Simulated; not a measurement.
# BHO (singlet): the correlation ladder at distance B1–H3 = 1.444 Å, 6-31G

Aim: climb from Hartree-Fock through coupled cluster and multireference methods for BHO (singlet) at one geometry and basis, and see what each rung misses.

Program: an electronic-structure code, Gaussian basis. Level of theory: 6-31G, core rule «outside noble gas», up to 2 orbitals frozen. These are calculated values, not measurements.

To be run: UHF; CCSD(T) on RHF; BCCD(T) on RHF; CISD; CCSDT(Q) on RHF; CISDTQ; CCSDTQ on RHF; CASSCF and MRCISD+Q, 2 electrons in 2 orbitals; CASSCF and NEVPT2, 2 electrons in 2 orbitals; CASSCF and MRCISD+Q, 10 electrons in 9 orbitals; CASSCF and NEVPT2, 10 electrons in 9 orbitals; Full CI.

27 further runs of the same task are left out: 4 for a known fault of the program, 2 for a mislabelled method, 16 that didn't finish, 5 set aside as unsound or not needed.

## Step 1: The geometry

The geometry derives from a PBE0/def2-TZVP stationary point (not a proven minimum). One bond is set to the value named and the two fragments are kept rigid.

3 atoms, charge 0, spin multiplicity 1.

Atoms are counted from 1 here; the program's logs count them from 0.

Bond lengths: B1–O2 1.198 Å, B1–H3 1.444 Å. Angles: O2–B1–H3 180.0°.

In the tables R marks a restricted determinant and U an unrestricted one; 'valence' is the active space of 10 electrons in 9 orbitals; 'pair' is the active space of 2 electrons in 2 orbitals; energies count from the table's Hartree-Fock row.

## Step 2: UHF

Contents of in.yaml:

```yaml
crystal:
  periodic: [false, false, false]
  atoms:
    - {symbol: B, position_ang: [0.000000, 0.000000, -0.082013]}
    - {symbol: O, position_ang: [0.000000, 0.000000, -1.279974]}
    - {symbol: H, position_ang: [0.000000, 0.000000, 1.361987]}
basis:
  gaussian: {orbitals: 6-31G}
magnetization: {spin_polarized: true, initial_magnetization: 0}
hamiltonian: {xc: hf}
output: {orbitals: {seedname: orbitals}}
```

Launch:

```
$ dft run in.yaml --threads 1 --pin off --events-out ev --progress --plain --max-ram 2393MiB
```

The log of the run:

```text
Functional definition: HF
  name "HF"
  cite "Fock, Z. Phys. 61, 126 (1930) doi:10.1007/BF01340294"
  parent pbe
  exchange = exact_x
  correlation = 0
233 factors; integrals over basis functions are off by at most 2.2e-4 eV
mean field evaluation 1: about -2719.7242 eV, gradient 2.9e1 eV
mean field evaluation 2: about -2719.7287 eV, gradient 2.9e1 eV
mean field evaluation 4: about -2723.5148 eV, gradient 1.5e0 eV
mean field evaluation 8: about -2723.5447 eV, gradient 1.1e-4 eV
mean field -2723.54469839 eV, -100.0884215808 hartree, gradient 2.2e-5 eV, S^2 0.000000; 0 other end points of the search recorded, 0 dependent functions left out
reference -2723.54469839 eV, -100.0884215808 hartree; 7, 7 occupied and 13, 13 virtual orbitals, 233 factors
Total energy: -2723.54469839 eV, -100.0884215808 hartree
```

Run time: 0.09 s. Hardware: 1 thread of Arm Neoverse V1, shared host.

From the report: ⟨S²⟩ of the determinant 0.000 (pure singlet: 0.00).

The unrestricted search falls back on the restricted solution.

## Step 3: CCSD(T) on RHF

in.yaml: that of step 2 with these lines changed.

```diff
@@ -8,4 +8,4 @@
   gaussian: {orbitals: 6-31G}
-magnetization: {spin_polarized: true, initial_magnetization: 0}
-hamiltonian: {xc: hf}
-output: {orbitals: {seedname: orbitals}}
+magnetization: {spin_polarized: false}
+correlation: {method: ccsd_t, electrons: outside_noble_gas}
+output: {forces: true}
```

Launched as before.

The log of the run:

```text
Functional definition: HF
  name "HF"
  cite "Fock, Z. Phys. 61, 126 (1930) doi:10.1007/BF01340294"
  parent pbe
  exchange = exact_x
  correlation = 0
233 factors; integrals over basis functions are off by at most 2.2e-4 eV
mean field evaluation 1: about -2719.7242 eV, gradient 4.1e1 eV
mean field evaluation 2: about -2719.7287 eV, gradient 4.1e1 eV
mean field evaluation 4: about -2723.5148 eV, gradient 2.1e0 eV
mean field evaluation 8: about -2723.5447 eV, gradient 1.3e-4 eV
mean field evaluation 16: about -2723.5040 eV, gradient 2.1e0 eV
mean field -2723.54469839 eV, -100.0884215808 hartree, gradient 1.7e-6 eV, S^2 0.000000; 0 other end points of the search recorded, 0 dependent functions left out
2 core orbitals not correlated: weight in the atoms' cores, before any rotation towards them, 1.000 or more for the frozen orbitals, at most 0.000 for the correlated occupied ones
reference -2723.54469839 eV, -100.0884215808 hartree; 5, 5 occupied and 13, 13 virtual orbitals, 233 factors
second order -5.34209877 eV of doubles, -0.00000000 eV of singles
cycle   1  -5.03449816 eV  change    3.1e-1 eV  update   1.1e-1
cycle   2  -5.33323270 eV  change   -3.0e-1 eV  update   3.6e-2
cycle   3  -5.43460735 eV  change   -1.0e-1 eV  update   1.9e-2
cycle   4  -5.43437236 eV  change    2.3e-4 eV  update   3.6e-3
cycle   5  -5.43606312 eV  change   -1.7e-3 eV  update   1.4e-3
cycle   6  -5.43738594 eV  change   -1.3e-3 eV  update   5.0e-4
cycle   7  -5.43712040 eV  change    2.7e-4 eV  update   1.4e-4
cycle   8  -5.43713528 eV  change   -1.5e-5 eV  update   4.1e-5
cycle   9  -5.43713881 eV  change   -3.5e-6 eV  update   1.3e-5
cycle  10  -5.43713220 eV  change    6.6e-6 eV  update   3.6e-6
perturbative correction -0.18969016 eV, -0.0069709848 hartree
the calculation of the forces begins
Total energy: -2729.17152075 eV, -100.2952034887 hartree
Atom 0 at     0.000000     0.000000    -0.082013 Å, force    -0.000000    -0.000000     7.197870 eV/Å
Atom 1 at     0.000000     0.000000    -1.279974 Å, force     0.000000     0.000000    -3.469600 eV/Å
Atom 2 at     0.000000     0.000000     1.361987 Å, force     0.000000     0.000000    -3.728271 eV/Å
Dipole moment:    -0.000000     0.000000     0.510696 e Å
```

It took 0.24 s on 1 thread of Arm Neoverse V1, shared host.

From the report: correlation -5.6268 eV; T1 0.024; largest double amplitude 0.09.

## Step 4: BCCD(T) on RHF

in.yaml: that of step 3 with these lines changed.

```diff
@@ -9,3 +9,2 @@
 magnetization: {spin_polarized: false}
-correlation: {method: ccsd_t, electrons: outside_noble_gas}
-output: {forces: true}
+correlation: {method: bccd_t, electrons: outside_noble_gas}
```

Same command.

The log of the run:

```text
Functional definition: HF
  name "HF"
  cite "Fock, Z. Phys. 61, 126 (1930) doi:10.1007/BF01340294"
  parent pbe
  exchange = exact_x
  correlation = 0
233 factors; integrals over basis functions are off by at most 2.2e-4 eV
mean field evaluation 1: about -2719.7242 eV, gradient 4.1e1 eV
mean field evaluation 2: about -2719.7287 eV, gradient 4.1e1 eV
mean field evaluation 4: about -2723.5148 eV, gradient 2.1e0 eV
mean field evaluation 8: about -2723.5447 eV, gradient 1.3e-4 eV
mean field evaluation 16: about -2723.5040 eV, gradient 2.1e0 eV
mean field -2723.54469839 eV, -100.0884215808 hartree, gradient 1.7e-6 eV, S^2 0.000000; 0 other end points of the search recorded, 0 dependent functions left out
2 core orbitals not correlated: weight in the atoms' cores, before any rotation towards them, 1.000 or more for the frozen orbitals, at most 0.000 for the correlated occupied ones
reference -2723.54469839 eV, -100.0884215808 hartree; 5, 5 occupied and 13, 13 virtual orbitals, 233 factors
second order -5.34209877 eV of doubles, -0.00000000 eV of singles
cycle   1  -4.98303935 eV  change    3.6e-1 eV  update   1.1e-1
cycle   2  -5.28189528 eV  change   -3.0e-1 eV  update   5.0e-2
cycle   3  -5.37785402 eV  change   -9.6e-2 eV  update   2.1e-2
cycle   4  -5.38528748 eV  change   -7.4e-3 eV  update   6.0e-3
cycle   5  -5.38937397 eV  change   -4.1e-3 eV  update   1.8e-3
cycle   6  -5.39046457 eV  change   -1.1e-3 eV  update   4.2e-4
cycle   7  -5.39012248 eV  change    3.4e-4 eV  update   1.2e-4
cycle   8  -5.39010802 eV  change    1.4e-5 eV  update   3.3e-5
cycle   9  -5.39011915 eV  change   -1.1e-5 eV  update   1.3e-5
cycle  10  -5.39011050 eV  change    8.7e-6 eV  update   3.0e-6
perturbative correction -0.24060451 eV, -0.0088420526 hartree
Total energy: -2729.17541340 eV, -100.2953465408 hartree
```

Wall time 0.21 s (1 thread of Arm Neoverse V1, shared host).

From the report: correlation -5.6307 eV; largest double amplitude 0.10.

## Step 5: CISD

in.yaml: that of step 4 with these lines changed.

```diff
@@ -8,3 +8,2 @@
   gaussian: {orbitals: 6-31G}
-magnetization: {spin_polarized: false}
-correlation: {method: bccd_t, electrons: outside_noble_gas}
+correlation: {active_space: {ras: {orbitals: [5, 0, 13], electrons: 10, max_holes: 2, max_particles: 2}, fixed_orbitals: true}}
```

Launched as before.

The log of the run:

```text
Functional definition: HF
  name "HF"
  cite "Fock, Z. Phys. 61, 126 (1930) doi:10.1007/BF01340294"
  parent pbe
  exchange = exact_x
  correlation = 0
233 factors; integrals over basis functions are off by at most 2.2e-4 eV
mean field evaluation 1: about -2719.7242 eV, gradient 4.1e1 eV
mean field evaluation 2: about -2719.7287 eV, gradient 4.1e1 eV
mean field evaluation 4: about -2723.5148 eV, gradient 2.1e0 eV
mean field evaluation 8: about -2723.5447 eV, gradient 1.3e-4 eV
mean field -2723.54469839 eV, -100.0884215808 hartree, gradient 1.7e-6 eV, S^2 0.000000; 0 other end points of the search recorded, 0 dependent functions left out
reference -2723.54469839 eV, -100.0884215808 hartree; 7, 7 occupied and 13, 13 virtual orbitals, 233 factors
state -2728.62409798 eV, -100.2750860730 hartree
Total energy: -2728.62409798 eV, -100.2750860730 hartree
```

Run time: 0.45 s. Hardware: 1 thread of Arm Neoverse V1, shared host.

From the report: 1,764 determinants.

## Step 6: CCSDT(Q) on RHF

in.yaml: that of step 5 with these lines changed.

```diff
@@ -8,2 +8,3 @@
   gaussian: {orbitals: 6-31G}
-correlation: {active_space: {ras: {orbitals: [5, 0, 13], electrons: 10, max_holes: 2, max_particles: 2}, fixed_orbitals: true}}
+magnetization: {spin_polarized: false}
+correlation: {method: ccsdt_q, electrons: outside_noble_gas}
```

Launched as before.

The log of the run:

```text
Functional definition: HF
  name "HF"
  cite "Fock, Z. Phys. 61, 126 (1930) doi:10.1007/BF01340294"
  parent pbe
  exchange = exact_x
  correlation = 0
386 factors; integrals over basis functions are off by at most 1.4e-7 eV
mean field evaluation 1: about -2719.7242 eV, gradient 4.1e1 eV
mean field evaluation 2: about -2719.7287 eV, gradient 4.1e1 eV
mean field evaluation 4: about -2723.5150 eV, gradient 2.1e0 eV
mean field evaluation 8: about -2723.5448 eV, gradient 1.3e-4 eV
mean field evaluation 16: about -2723.5040 eV, gradient 2.1e0 eV
mean field -2723.54481072 eV, -100.0884257091 hartree, gradient 1.7e-6 eV, S^2 0.000000; 0 other end points of the search recorded, 0 dependent functions left out
2 core orbitals not correlated: weight in the atoms' cores, before any rotation towards them, 1.000 or more for the frozen orbitals, at most 0.000 for the correlated occupied ones
reference -2723.54481072 eV, -100.0884257091 hartree; 5, 5 occupied and 13, 13 virtual orbitals, 386 factors
second order -5.34216614 eV of doubles, -0.00000000 eV of singles
cycle   1  -5.03453338 eV  change    3.1e-1 eV  update   1.2e-1
cycle   2  -5.41891761 eV  change   -3.8e-1 eV  update   7.1e-2
cycle   3  -5.64657616 eV  change   -2.3e-1 eV  update   2.3e-2
cycle   4  -5.64515222 eV  change    1.4e-3 eV  update   7.1e-3
cycle   5  -5.64093509 eV  change    4.2e-3 eV  update   3.2e-3
cycle   6  -5.64335992 eV  change   -2.4e-3 eV  update   1.3e-3
cycle   7  -5.64372263 eV  change   -3.6e-4 eV  update   3.7e-4
cycle   8  -5.64378400 eV  change   -6.1e-5 eV  update   1.8e-4
cycle   9  -5.64377099 eV  change    1.3e-5 eV  update   4.5e-5
cycle  10  -5.64378065 eV  change   -9.7e-6 eV  update   1.9e-5
cycle  11  -5.64375962 eV  change    2.1e-5 eV  update   1.0e-5
cycle  12  -5.64376059 eV  change   -9.7e-7 eV  update   3.2e-6
cycle  13  -5.64376257 eV  change   -2.0e-6 eV  update   1.2e-6
cycle  14  -5.64376331 eV  change   -7.3e-7 eV  update   4.1e-7
cycle  15  -5.64376382 eV  change   -5.1e-7 eV  update   1.5e-7
perturbative correction -0.01784360 eV, -0.0006557402 hartree
Total energy: -2729.20641814 eV, -100.2964859440 hartree
```

Wall time 0.69 s (1 thread of Arm Neoverse V1, shared host).

From the report: correlation -5.6616 eV; T1 0.021; largest double amplitude 0.09.

## Step 7: CISDTQ

in.yaml: that of step 6 with these lines changed.

```diff
@@ -8,3 +8,2 @@
   gaussian: {orbitals: 6-31G}
-magnetization: {spin_polarized: false}
-correlation: {method: ccsdt_q, electrons: outside_noble_gas}
+correlation: {active_space: {ras: {orbitals: [5, 0, 13], electrons: 10, max_holes: 4, max_particles: 4}, fixed_orbitals: true}}
```

The command is unchanged.

The log of the run:

```text
Functional definition: HF
  name "HF"
  cite "Fock, Z. Phys. 61, 126 (1930) doi:10.1007/BF01340294"
  parent pbe
  exchange = exact_x
  correlation = 0
233 factors; integrals over basis functions are off by at most 2.2e-4 eV
mean field evaluation 1: about -2719.7242 eV, gradient 4.1e1 eV
mean field evaluation 2: about -2719.7287 eV, gradient 4.1e1 eV
mean field evaluation 4: about -2723.5148 eV, gradient 2.1e0 eV
mean field evaluation 8: about -2723.5447 eV, gradient 1.3e-4 eV
mean field -2723.54469839 eV, -100.0884215808 hartree, gradient 1.7e-6 eV, S^2 0.000000; 0 other end points of the search recorded, 0 dependent functions left out
reference -2723.54469839 eV, -100.0884215808 hartree; 7, 7 occupied and 13, 13 virtual orbitals, 233 factors
state -2729.16567485 eV, -100.2949886559 hartree
Total energy: -2729.16567485 eV, -100.2949886559 hartree
```

It took 2.4 s on 1 thread of Arm Neoverse V1, shared host.

From the report: 276,306 determinants.

## Step 8: CCSDTQ on RHF

in.yaml: that of step 7 with these lines changed.

```diff
@@ -8,2 +8,3 @@
   gaussian: {orbitals: 6-31G}
-correlation: {active_space: {ras: {orbitals: [5, 0, 13], electrons: 10, max_holes: 4, max_particles: 4}, fixed_orbitals: true}}
+magnetization: {spin_polarized: false}
+correlation: {method: ccsdtq, electrons: outside_noble_gas}
```

The command is unchanged.

The log of the run:

```text
Functional definition: HF
  name "HF"
  cite "Fock, Z. Phys. 61, 126 (1930) doi:10.1007/BF01340294"
  parent pbe
  exchange = exact_x
  correlation = 0
386 factors; integrals over basis functions are off by at most 1.4e-7 eV
mean field evaluation 1: about -2719.7242 eV, gradient 4.1e1 eV
mean field evaluation 2: about -2719.7287 eV, gradient 4.1e1 eV
mean field evaluation 4: about -2723.5150 eV, gradient 2.1e0 eV
mean field evaluation 8: about -2723.5448 eV, gradient 1.3e-4 eV
mean field evaluation 16: about -2723.5040 eV, gradient 2.1e0 eV
mean field -2723.54481072 eV, -100.0884257091 hartree, gradient 1.7e-6 eV, S^2 0.000000; 0 other end points of the search recorded, 0 dependent functions left out
2 core orbitals not correlated: weight in the atoms' cores, before any rotation towards them, 1.000 or more for the frozen orbitals, at most 0.000 for the correlated occupied ones
reference -2723.54481072 eV, -100.0884257091 hartree; 5, 5 occupied and 13, 13 virtual orbitals, 386 factors
second order -5.34216614 eV of doubles, -0.00000000 eV of singles
cycle   1  -5.03453331 eV  change    3.1e-1 eV  update   1.2e-1
cycle   2  -5.44574533 eV  change   -4.1e-1 eV  update   7.4e-2
cycle   3  -5.64542140 eV  change   -2.0e-1 eV  update   2.5e-2
cycle   4  -5.65069637 eV  change   -5.3e-3 eV  update   9.9e-3
cycle   5  -5.65242368 eV  change   -1.7e-3 eV  update   4.4e-3
cycle   6  -5.65815664 eV  change   -5.7e-3 eV  update   1.7e-3
cycle   7  -5.65840557 eV  change   -2.5e-4 eV  update   6.4e-4
cycle   8  -5.65777062 eV  change    6.3e-4 eV  update   3.5e-4
cycle   9  -5.65761149 eV  change    1.6e-4 eV  update   1.0e-4
cycle  10  -5.65768921 eV  change   -7.8e-5 eV  update   3.5e-5
cycle  11  -5.65768195 eV  change    7.3e-6 eV  update   1.7e-5
cycle  12  -5.65765627 eV  change    2.6e-5 eV  update   8.2e-6
cycle  13  -5.65766103 eV  change   -4.8e-6 eV  update   3.0e-6
cycle  14  -5.65766244 eV  change   -1.4e-6 eV  update   9.9e-7
cycle  15  -5.65766219 eV  change    2.5e-7 eV  update   6.2e-7
Total energy: -2729.20247291 eV, -100.2963409596 hartree
```

Run time: 7 s. Hardware: 1 thread of Arm Neoverse V1, shared host.

From the report: correlation -5.6577 eV; T1 0.020; largest double amplitude 0.09.

(Part 1 of 2 ends here.)
